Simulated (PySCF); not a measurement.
# C₅H₁₃N: geometry, NMR shifts, spin-spin couplings, electronic excitations and core binding energies

What NMR shifts, spin-spin couplings, electronic excitations and core binding energies should C₅H₁₃N (`CNC(C)(C)C`) show?

The runs use PySCF 2.14.0, with density-fitted response routines of our own; the level of theory stands in each step. All values are computed, except where a source is named. Atoms are numbered from 0 throughout.

### Step 1. The starting structure

19 atoms, charge 0, multiplicity 1; geometry from: MMFF94s.

Bonds of the start (Å): C0–N1 1.46, N1–C2 1.47, C2–C3 1.54, C2–C4 1.54, C2–C5 1.54, C0–H6 1.09, C0–H7 1.10, C0–H8 1.09, N1–H9 1.02, C3–H10 1.10, C3–H11 1.10, C3–H12 1.10, C4–H13 1.10, C4–H14 1.10, C4–H15 1.10, C5–H16 1.10, C5–H17 1.10, C5–H18 1.10.

### Step 2. Geometry optimisation at PBE0-D3(BJ)/def2-SVP

What the job is given:

```
{"job": {"xc": "PBE0", "basis": "def2-SVP", "d3": "d3bj", "grid": 1, "kind": "geom"}, "charge": 0, "multiplicity": 1}
C      2.031114    -0.650103    -0.068576
N      0.868002    -0.452346     0.783683
C     -0.347758     0.042471     0.111641
C     -0.149974     1.459056    -0.453478
C     -0.815702    -0.906240    -1.004074
C     -1.443928     0.096899     1.193320
H      2.362142     0.278195    -0.542295
H      2.861710    -1.014000     0.545387
H      1.854469    -1.408399    -0.836343
H      1.118447     0.184738     1.540193
H      0.565301     1.472880    -1.282680
H     -1.094752     1.862581    -0.836271
H      0.213233     2.149137     0.316884
H     -0.917023    -1.933968    -0.636496
H     -1.793389    -0.599385    -1.394011
H     -0.122180    -0.916547    -1.851751
H     -2.393632     0.451975     0.776360
H     -1.625617    -0.893050     1.628768
H     -1.170460     0.776105     2.009739
```

Run with:

```
$ OMP_NUM_THREADS=1 python probes_run.py task.json out
```

One launch serves the whole session: the jobs run in the order shown.

**Question.** This job is followed by: GIAO PBE0/pcSseg-1 NMR shielding, non-relativistic, gas phase; B3LYP/pcJ-1 indirect spin-spin coupling, non-relativistic, gas phase; TDDFT CAM-B3LYP/def2-SVPD, vertical, gas phase, core orbitals frozen in the response; GIAO PBE/pcSseg-1 NMR shielding, non-relativistic, gas phase; delta-SCF UKS SCAN, pcX-2 on the ionised atom, pcseg-1 elsewhere, spin-free X2C. Predict these results of the whole session: point group; rotational constants (main isotopes); 13C shifts against TMS (PBE0/pcSseg-1, means over atoms taken as alike); 1H shifts against TMS (PBE0/pcSseg-1, means over atoms taken as alike); 15N shifts against NH3 (PBE0/pcSseg-1); largest coupling of the table (B3LYP/pcJ-1); lowest singlet (CAM-B3LYP/def2-SVPD); brightest single state of those computed; lowest triplet; vertical ionisation energy (ΔSCF); C1s binding energies, SCAN/pcX-2; N1s binding energies, SCAN/pcX-2; range of the shift of N1.

The runs gave:

```
                                                               quantity                                 value
                                                            point group                                    C1
                                   rotational constants (main isotopes)                  4.37, 2.64, 2.63 GHz
13C shifts against TMS (PBE0/pcSseg-1, means over atoms taken as alike)                  48.9, 30.1, 29.6 ppm
 1H shifts against TMS (PBE0/pcSseg-1, means over atoms taken as alike)                 2.39, 1.03, -0.52 ppm
                                 15N shifts against NH3 (PBE0/pcSseg-1)                              64.9 ppm
                               measured, and computed on the same scale  C2 δ 50.4, 48.9; C3 δ 28.2, 29.6 ppm
                            largest coupling of the table (B3LYP/pcJ-1)               1J(C,H) C0–H6, 136.9 Hz
                                   lowest singlet (CAM-B3LYP/def2-SVPD)           5.95 eV (208 nm), f = 0.004
                               brightest single state of those computed           state 8, 8.42 eV, f = 0.038
                                                         lowest triplet                               5.76 eV
                                      vertical ionisation energy (ΔSCF)                               8.48 eV
                                       C1s binding energies, SCAN/pcX-2    C2 291.18, C0 291.17, C3 290.23 eV
                                       N1s binding energies, SCAN/pcX-2                          N1 404.37 eV
                                               range of the shift of N1                      64.9 to 73.7 ppm
```

Relaxing lowered the energy by 0.057 eV in 7 steps; the close pair that moved most is C0–H6, from 1.093 to 1.111 Å. No frequency check was run at this level, so the end point may be a saddle. C2 (fully substituted sp3 carbon bonded to N) lies farthest downfield among carbon, at 48.9 ppm; pulled downfield by the heteroatom. H6, H7, H8 (mean) (hydrogen on a methyl carbon bonded to N) lies farthest downfield among hydrogen, at 2.39 ppm; its carbon carries N, which withdraws density. 2 measured 13C shifts can be compared: mean absolute error 1.4 ppm, mean signed error -0.0 ppm. Vibration, temperature and solvent are missing from the calculation, and it holds one conformer, so part of the miss against the measured shifts is not the functional's. In the run at B3LYP/pcJ-1, the largest coupling of the table is C0–H6 (mean over like pairs), 136.9 Hz, of which the Fermi-contact term gives 135.4 Hz. At CAM-B3LYP/def2-SVPD, the highest states lie near or above the ionisation energy, where they hang on the basis. The orbital energy would give 7.70 eV for ionisation, ΔSCF gives 8.48 eV. The C1s levels kept as sound span 0.95 eV, from C3 (methyl carbon) up to C2 (fully substituted sp3 carbon bonded to N). Across the 2 runs the shift of N1 moves most, between 64.9 (PBE0/pcSseg-1) and 73.7 ppm (PBE/pcSseg-1).

**Sources of the measured values.**

From Pretsch, Buehlmann, Badertscher, Structure Determination of Organic Compounds, 4th ed. (2009), for a solution: 13C shift of C2 against TMS 50.4 ppm; 13C shift of C3, C4, C5 against TMS 28.2 ppm.

Time and hardware: 6 timed runs behind this (inputs of 19 atoms) needed 20 to 93 s of wall time each (median 63 s), on one thread of Arm Neoverse V1. For example: PBE0/pcSseg-1 NMR shielding, 20 s; PBE/pcSseg-1 NMR shielding, 32 s; PBE0-D3(BJ)/def2-SVP geometry optimisation, 73 s; B3LYP/pcJ-1 indirect spin-spin coupling, 90 s; TDDFT CAM-B3LYP/def2-SVPD, 93 s. Each time covers all that its run computed. The hosts were shared with other jobs, which can slow a run.
